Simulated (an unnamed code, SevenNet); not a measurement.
# How well does each level of theory give the elastic constant C13 of hcp Cd?

Reference value: 39.9 GPa (measured, temperature not stated, no zero-point or thermal correction; as tabulated in Blaschke (2019), arXiv:1902.02451).

```json
[
 {"level (code)": "SevenNet-l3i5 (SevenNet)", "value (GPa)": "27.5", "cell (Å³/atom)": "23.05", "difference (%)": "-31"},
 {"level (code)": "LDA (unnamed code)", "value (GPa)": "43.7", "cell (Å³/atom)": "20.06", "difference (%)": "+9.5"},
 {"level (code)": "PBE (unnamed code)", "value (GPa)": "29.3", "cell (Å³/atom)": "22.89", "difference (%)": "-27"},
 {"level (code)": "HSE06 (unnamed code)", "value (GPa)": "12.3", "cell (Å³/atom)": "22.59", "difference (%)": "-69"}
]
```

The reference's temperature isn't stated, so close values are not ranked against it. Off by more than 25 % (a bound picked here): SevenNet-l3i5 (-31 %), PBE (-27 %), HSE06 (-69 %). The HSE06 miss may come largely from its coarser k mesh, so it is no verdict on the functional.

The reference has no zero-point or thermal correction, while the calculations are for a static lattice, so the differences are not the levels' errors alone.  HSE06: hybrids on metals are sensitive to the k mesh, and this one was run on 12×12×6 points only (LDA and PBE: 24×24×12), with no test of a denser mesh. Each level is taken at its own relaxed cell. K meshes differ between the levels. The unnamed code's density-functional and Hartree–Fock values are scalar-relativistic unless marked +SOC, with PAW data made under PBE.

Machine-learned potentials (SevenNet-l3i5) are trained on DFT data, which may include these solids.

Differences are worked out from the printed values.

The unnamed code is a program for electronic structure.
